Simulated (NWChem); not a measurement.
# ClF (chlorine monofluoride): B3LYP/6-31G(d) (Cartesian functions)

What is the energy change on altering one bond length of ClF (chlorine monofluoride) at B3LYP/6-31G* (Cartesian functions)? 

The results are computed with NWChem 7.3.0.

4 further runs of the same task are left out: 2 that didn't finish, 2 set aside as unsound or not needed.

**Experimental background.**

NIST CCCBDB quotes, for the gas: dipole moment 0.88 D.

The results are compared with them further down.

## (1) The system as given

ClF: 2 atoms, total charge 0, spin state singlet. As SMILES, `FCl`. Geometry: relaxed at PBE0-D4/def2-TZVP.

Bond lengths: F1–Cl2 1.620 Å.

## (2) Energy and gradient at B3LYP/6-31G(d) (Cartesian functions)

geom.nw

```
start geom
title "ClF"
memory 2200 mb

geometry units au noautosym nocenter noautoz
F      0.00000000     0.00000000     0.05912953
Cl     0.00000000     0.00000000     3.11986224
end

basis cartesian
F library 6-31G*
Cl library 6-31G*
end

dft
xc b3lyp
grid xfine
convergence energy 1e-08
maxiter 100
mulliken
end

task dft gradient
```

On the command line:

```bash
$ nwchem geom.nw > geom.out
```

Output:

```text
[...]
          Wavefunction type:  closed shell.
          No. of atoms     :     2
          No. of electrons :    26
[...]
          Charge           :     0
          Spin multiplicity:     1
[...]
          AO basis - number of functions:    34
[...]
              XC Information
              --------------
                         B3LYP Method XC Potential
                     Hartree-Fock (Exact) Exchange  0.200
                        Slater Exchange Functional  0.800 local
                    Becke 1988 Exchange Functional  0.720 non-local
              Lee-Yang-Parr Correlation Functional  0.810
                  VWN I RPA Correlation Functional  0.190 local
[...]
 d= 0,ls=0.0,diis     1   -559.9121807551 -6.10D+02  2.08D-02  3.82D-01     0.5
[...]
 d= 0,ls=0.0,diis     8   -559.9416192156  6.12D-10  3.61D-06  2.41D-08     2.8
         Total DFT energy =     -559.941619215638
      One electron energy =     -873.664208577735
           Coulomb energy =      302.419533479367
    Exchange-Corr. energy =      -38.684974597722
 Nuclear repulsion energy =       49.988030480453
[...]
      Total Density - Mulliken Population Analysis
     ---------------------------------------------
    Atom       Charge   Shell Charges
 -----------   ------   -------------------------------------------------------
    1 F    9     9.29   1.99  0.97  3.25  0.98  2.03  0.07
    2 Cl  17    16.71   2.00  1.99  5.97  1.51  3.44  0.50  1.31 -0.00
[...]
  wavefunction    = closed shell
                         DFT ENERGY GRADIENTS
    atom               coordinates                        gradient
                 x          y          z           x          y          z
   1 F       0.000000   0.000000   0.059130    0.000000   0.000000   0.026806
   2 Cl      0.000000   0.000000   3.119862   -0.000000  -0.000000  -0.026806
[...]
```

Wall time 4.2 s (1 thread of Intel Xeon Platinum 8375C at 2.90GHz (Ice Lake), shared host); peak memory 0.11 GiB.

## (3) The distorted shape: the energy at B3LYP/6-31G(d) (Cartesian functions)

run.py

```python
from ase import Atoms
from ase.calculators.nwchem import NWChem

atoms = Atoms(['F', 'Cl'], positions=[
    [-0.000000, -0.000000, -0.454640],
    [0.000000, 0.000000, 1.650960],
])

calc = NWChem(
    label='job',
    theory='dft',
    memory='2200 mb',
    basis='6-31G*',
    dft={'xc': 'b3lyp', 'mult': '1', 'grid': 'xfine', 'convergence': 'energy 1e-08', 'iterations': '100', 'mulliken': None},
    task='energy',
)
atoms.calc = calc

print("Total energy (eV):", round(atoms.get_potential_energy(), 6))
print("dipole (e A):", atoms.get_dipole_moment().round(4))
```

On the command line:

```bash
$ export ASE_NWCHEM_COMMAND="nwchem PREFIX.nwi > PREFIX.nwo"
$ python run.py
```

Output:

```text
Total energy (eV): -15235.488061
dipole (e A): [ 0.     -0.      0.3013]
```

The calculator wrote job.nwi:

```
title "job"

permanent_dir job

scratch_dir job

start job

geometry units angstrom nocenter noautosym noautoz
  F  -0.0000000000000000e+00 -0.0000000000000000e+00 -4.5463999999999999e-01
  Cl 0.0000000000000000e+00 0.0000000000000000e+00 1.6509600000000000e+00
end

memory 2200 mb

basis noprint
   * library 6-31G*
end

dft
  xc b3lyp
  mult 1
  grid xfine
  convergence energy 1e-08
  iterations 100
  mulliken
end

task dft energy
```

job.nwo:

```text
Northwest Computational Chemistry Package (NWChem) 7.3.0
             --------------------------------------------------------

           Job information
           ---------------

    nwchem branch   = 7.3.0
    use scalapack   = T
    input           = job.nwi
    prefix          = job.
    data base       = job/job.db
    status          = startup
    nproc           =        1

           Memory information
           ------------------

    heap     =     72089600 doubles =      550.0 Mbytes
    stack    =     72089597 doubles =      550.0 Mbytes
    global   =    144179200 doubles =     1100.0 Mbytes (distinct from heap & stack)
    total    =    288358397 doubles =     2200.0 Mbytes
    verify   = yes
    hardfail = no

           Directory information
           ---------------------

  0 permanent = job
  0 scratch   = job

[... 54 lines left out ...]
  convergence criterion.
[... 18 lines left out ...]
          Convergence on density requested:  1.00D-05
[... 24 lines left out ...]
          Convergence Information
[... 55 lines left out ...]
   convergence    iter        energy       DeltaE   RMS-Dens  Diis-err    time
[... 16 lines left out ...]
           Coulomb energy =      290.931748985761
[... 7 lines left out ...]
                       DFT Final Molecular Orbital Analysis
[... 268 lines left out ...]
    Atom       Charge   Shell Charges
 -----------   ------   -------------------------------------------------------
    1 F    9     9.16   1.98  0.89  3.07  0.59  2.12  0.53
    2 Cl  17    16.84   2.00  1.98  5.90  0.70  3.16  0.50  1.78  0.81

 center of mass
 --------------
 x =   0.00000000 y =   0.00000000 z =   1.71910939

 moments of inertia (a.u.)
 ------------------
         194.902542473747           0.000000000000           0.000000000000
           0.000000000000         194.902542473747           0.000000000000
           0.000000000000           0.000000000000           0.000000000000

     Multipole analysis of the density
     ---------------------------------

     L   x y z        total         alpha         beta         nuclear
     -   - - -        -----         -----         ----         -------
     0   0 0 0     -0.000000    -13.000000    -13.000000     26.000000

     1   1 0 0      0.000000      0.000000      0.000000      0.000000
[... 8 lines of this table left out ...]
     2   0 0 2     -9.333207    -90.723271    -90.723271    172.113335

 Task  times  cpu:        3.7s     wall:        3.7s
 Total times  cpu:        3.8s     wall:        3.8s
```

Run time: 5.1 s. Hardware: 1 thread of Intel Xeon Platinum 8375C at 2.90GHz (Ice Lake), shared host; peak memory 0.11 GiB.

## (4) Summary of results

Level: B3LYP/6-31G* (Cartesian functions).

| quantity | value |
| --- | --- |
| first shape: total energy | -559.94162 Eh |
| first shape: dipole moment | 0.89 D |
| first shape: HOMO energy | -8.80 eV |
| first shape: LUMO energy | -2.82 eV |
| first shape: HOMO–LUMO gap | 5.98 eV |
| first shape: largest force on an atom | 1.378 eV/Å |
| distorted shape: total energy | -559.89386 Eh |
| distorted shape: dipole moment | 1.45 D |
| distorted shape: HOMO energy | -9.85 eV |
| distorted shape: LUMO energy | -6.66 eV |
| distorted shape: HOMO–LUMO gap | 3.19 eV |
| energy change with the F1–Cl2 bond stretched from 1.620 to 2.106 Å | 1.299 eV |

With the F1–Cl2 bond stretched from 1.620 to 2.106 Å the energy rises by 1.30 eV (125 kJ/mol). The first shape isn't relaxed at this level, so the change isn't measured from a minimum. The largest force (first shape) is 1.38 eV/Å: the shape isn't a stationary point for this species at this level. The measured dipole moment is 0.88 D (NIST CCCBDB); the computed value is 0.01 D (1.2 %) too high.
